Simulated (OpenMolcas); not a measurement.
**H2S (hydrogen sulfide) at HF/aug-cc-pVDZ**

Aim: energy and forces of H2S (hydrogen sulfide). 

The results are computed with OpenMolcas 26.06.

1 further run of the same task is left out (set aside as unsound or not needed).

**Experimental background.**

NIST CCCBDB quotes, for the gas: dipole moment 0.97 D.

The results are compared with them further down.

## 1. The structure to begin with

H2S has 3 atoms, charge 0, and is taken as a singlet. SMILES: `S`. The coordinates come from a PBE0-D4/def2-TZVP relaxation.

Bond lengths: S1–H2 1.341 Å, S1–H3 1.341 Å. Angles: H2–S1–H3 92.3°.

## 2. Energy and forces at HF/aug-cc-pVDZ

File job.input:

```
&gateway
  baslib=$CurrDir
  coord
  3
  angstrom
  S        0.495500      -0.280600       0.243900
  H        0.097900       0.997700       0.162400
  H       -0.593400      -0.717100      -0.406300
  basis=aug-cc-pVDZ
  group=NoSym

&seward

&scf
  prorbitals=1 1

&alaska
```

The basis set aug-cc-pVDZ is read from a file made from the Basis Set Exchange's data (not shown).

Run with:

```console
export MOLCAS_MEM=1860
pymolcas job.input > job.log
```

What it wrote:

```text
--- Start Module: gateway ---
[...]
--- Stop Module: gateway /rc=_RC_ALL_IS_WELL_ ---
[...]
      Basis functions           45
[...]
--- Start Module: scf ---
[...]
       Convergence after   9 Iterations
[...]
::    Total SCF energy                               -398.6980789216
[...]
      Total spin, S                                     0.0000000000
[...]
      Total electronic charge=   18.000000
      Total            charge=   -0.000000
[...]
      Dipole Moment (debye):
      Origin of the operator (angstrom)=    0.4514   -0.2556    0.2222
                   X= -9.1006E-01               Y=  5.1541E-01               Z= -4.4795E-01           Total=  1.1378E+00
      Quadrupole Moment (debye*angstrom):
[...]
--- Stop Module: scf /rc=_RC_ALL_IS_WELL_ ---
--- Start Module: alaska ---
[...]
 *              Molecular gradients               *
 **************************************************
  Irreducible representation: a
 ------------------------------------------------------------------------------------------
                              X                       Y                       Z
 ------------------------------------------------------------------------------------------
  S1                3.70036867712642E-03   -2.05968922546074E-03    1.82531703253819E-03
  H2               -2.30433745978020E-03   -1.35211157500148E-04   -1.29044514603971E-03
  H3               -1.39603121734444E-03    2.19490038296244E-03   -5.34871886498589E-04
 ------------------------------------------------------------------------------------------
--- Stop Module: alaska /rc=_RC_ALL_IS_WELL_ ---
[...]
```

It took 2.4 s on 1 thread of Intel Xeon Platinum 8488C (Sapphire Rapids), shared host; peak memory 0.38 GiB.

## 3. What came out

At HF/aug-cc-pVDZ:

| quantity | value |
| --- | --- |
| total energy | -398.69808 Eh |
| dipole moment | 1.14 D |
| HOMO energy | -10.47 eV |
| LUMO energy | 0.94 eV |
| HOMO–LUMO gap | 11.41 eV |
| largest force on an atom | 0.237 eV/Å |

**Reading.** The measured dipole moment is 0.97 D (NIST CCCBDB); the computed value is 0.17 D (17 %) too high.
